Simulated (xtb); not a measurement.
xtb input (GFN1-xTB):

```bash
xtb mol.xyz --gfn 1 --opt tight --chrg 0 --uhf 0
```
mol.xyz:
```
8

C     -0.00019564     0.15550613     0.00202606
O      0.17957592     1.34436533     0.02150869
O     -1.24075127    -0.39145260    -0.00806867
H     -1.87281039     0.34435362     0.00369323
C      1.06723178    -0.89990501    -0.01278463
H      2.04521103    -0.42828240    -0.01861809
H      0.96507153    -1.53966993     0.86487500
H      0.94971371    -1.53330981    -0.89291883
```

Output:

```
           -------------------------------------------------
          |                Calculation Setup                |
           -------------------------------------------------

           -------------------------------------------------
          |                 G F N 1 - x T B                 |
           -------------------------------------------------

        Reference                      10.1021/acs.jctc.7b00118
      * Hamiltonian:
        H0-scaling (s, p, d)           1.850000    2.250000    2.000000
        zeta-weighting                 0.000000
      * Dispersion:
        s8                             2.400000
        a1                             0.630000
        a2                             5.000000
        s9                             0.000000
      * Repulsion:
        kExp                           1.500000
        rExp                           1.000000
      * Coulomb:
        alpha                          2.000000
        third order                    atomic
        anisotropic                    false
      * Halogen bond correction:
        rad-scale                      1.300000
        damping                        0.440000

          ...................................................
          :                      SETUP                      :
          :.................................................:
          :  # basis functions                  24          :
          :  # atomic orbitals                  24          :
          :  # shells                           16          :
          :  # electrons                        24          :
          :  # halogen bonds                     0          :
          :  max. iterations                   250          :
          :  Hamiltonian                  GFN1-xTB          :
          :  restarted?                      false          :
          :  GBSA solvation                  false          :
          :  PC potential                    false          :
          :  electronic temp.          300.0000000     K    :
          :  accuracy                    1.0000000          :
          :  -> integral cutoff          0.2500000E+02      :
          :  -> integral neglect         0.1000000E-07      :
          :  -> SCF convergence          0.1000000E-05 Eh   :
          :  -> wf. convergence          0.2000000E-04 e    :
          :  Broyden damping             0.4000000          :
          :  net charge                          0          :
          :  unpaired electrons                  0          :
          ...................................................

 iter      E             dE          RMSdq      gap      omega  full diag
   1    -15.8155622 -0.158156E+02  0.782E+00    7.26       0.0  T
   2    -15.9277629 -0.112201E+00  0.449E+00    5.40       1.0  T
   3    -15.9300178 -0.225488E-02  0.213E+00    6.07       1.0  T
   4    -15.9346776 -0.465987E-02  0.155E-01    5.70       1.0  T
   5    -15.9348539 -0.176310E-03  0.522E-02    5.77       1.0  T
   6    -15.9348692 -0.152301E-04  0.470E-03    5.76       7.5  T
   7    -15.9348693 -0.151151E-06  0.153E-03    5.76      23.0  T
[...]
         :::::::::::::::::::::::::::::::::::::::::::::::::::::

           -------------------------------------------------
          |                Property Printout                |
           -------------------------------------------------

    * Orbital Energies and Occupations

         #    Occupation            Energy/Eh            Energy/eV
      -------------------------------------------------------------
         1        2.0000           -0.8361336             -22.7524
         2        2.0000           -0.8022555             -21.8305
         3        2.0000           -0.7118313             -19.3699
         4        2.0000           -0.6659525             -18.1215
         5        2.0000           -0.6330672             -17.2266
         6        2.0000           -0.6304935             -17.1566
         7        2.0000           -0.6081037             -16.5473
         8        2.0000           -0.5441019             -14.8058
         9        2.0000           -0.5437078             -14.7950
        10        2.0000           -0.5382988             -14.6479
        11        2.0000           -0.5317754             -14.4703
        12        2.0000           -0.4744199             -12.9096 (HOMO)
        13                         -0.2603273              -7.0839 (LUMO)
        14                         -0.1473642              -4.0100
        15                         -0.1337225              -3.6388
        16                         -0.0838745              -2.2823
        17                         -0.0797356              -2.1697
        18                          0.1007114               2.7405
        19                          0.2094560               5.6996
        20                          0.2503334               6.8119
        21                          0.2729297               7.4268
        22                          0.3489769               9.4961
        23                          0.4185161              11.3884
        24                          0.7327401              19.9389
      -------------------------------------------------------------
Note: The following floating-point exceptions are signalling: IEEE_DENORMAL
normal termination of xtb
                  HL-Gap            0.2140926 Eh            5.8258 eV
             Fermi-level           -0.3673736 Eh           -9.9967 eV

  Mulliken/CM5 charges         n(s)   n(p)   n(d)
     1C     0.59176  0.63834   0.976  2.432  0.000
     2O    -0.52726 -0.57752   1.718  4.809  0.000
     3O    -0.51186 -0.70916   1.696  4.815  0.000
     4H     0.38071  0.55614   0.619  0.000  0.000
     5C    -0.12318 -0.26338   1.017  3.106  0.000
     6H     0.06037  0.11579   0.940  0.000  0.000
     7H     0.06484  0.11998   0.935  0.000  0.000
     8H     0.06463  0.11982   0.935  0.000  0.000

Wiberg/Mayer (AO) data.
largest (>0.10) Wiberg bond orders for each atom

 ---------------------------------------------------------------------------
     #   Z sym  total        # sym  WBO       # sym  WBO       # sym  WBO
 ---------------------------------------------------------------------------
     1   6 C    3.829 --     2 O    1.725     3 O    1.098     5 C    0.990
     2   8 O    1.968 --     1 C    1.725     3 O    0.132
     3   8 O    2.098 --     1 C    1.098     4 H    0.838     2 O    0.132
     4   1 H    0.873 --     3 O    0.838
     5   6 C    3.994 --     1 C    0.990     6 H    0.986     8 H    0.968
                             7 H    0.967
     6   1 H    1.003 --     5 C    0.986
     7   1 H    1.000 --     5 C    0.967
     8   1 H    1.000 --     5 C    0.968
 ---------------------------------------------------------------------------

Topologies differ in total number of bonds
Writing topology from bond orders to xtbtopo.mol

 dipole moment from electron density (au)
     X       Y       Z
  -0.3299  -0.7771  -0.0098  total (Debye):    2.146

           -------------------------------------------------
          |                Geometry Summary                 |
           -------------------------------------------------

      molecular mass/u    :       60.0520446
   center of mass at/Å    :       -0.0302298       0.0518306       0.0009326
  moments of inertia/u·Å² :        0.4393173E+02   0.5316253E+02   0.9395295E+02
rotational constants/cm⁻¹ :        0.3837234E+00   0.3170961E+00   0.1794263E+00

 * 6 selected distances

     #   Z          #   Z                                           value/Å
     1   6 C        2   8 O                                       1.1991445
     1   6 C        3   8 O                                       1.3387122 (max)
     3   8 O        4   1 H                                       0.9710490 (min)
     5   6 C        6   1 H                                       1.0868203
     5   6 C        7   1 H                                       1.0889000
     5   6 C        8   1 H                                       1.0888263

 * 3 distinct bonds (by element types)

   Z      Z             #   av. dist./Å        max./Å        min./Å
   1 H    6 C           3     1.0881822     1.0889000     1.0868203
   1 H    8 O           1     0.9710490     0.9710490     0.9710490
   6 C    8 O           2     1.2689283     1.3387122     1.1991445

optimized geometry written to: xtbopt.xyz

           -------------------------------------------------
          | TOTAL ENERGY              -15.800702606622 Eh   |
          | GRADIENT NORM               0.000399467658 Eh/α |
          | HOMO-LUMO GAP               5.825755617874 eV   |
           -------------------------------------------------

------------------------------------------------------------------------
------------------------------------------------------------------------
 total:
 SCF:
 ANC optimizer:
```
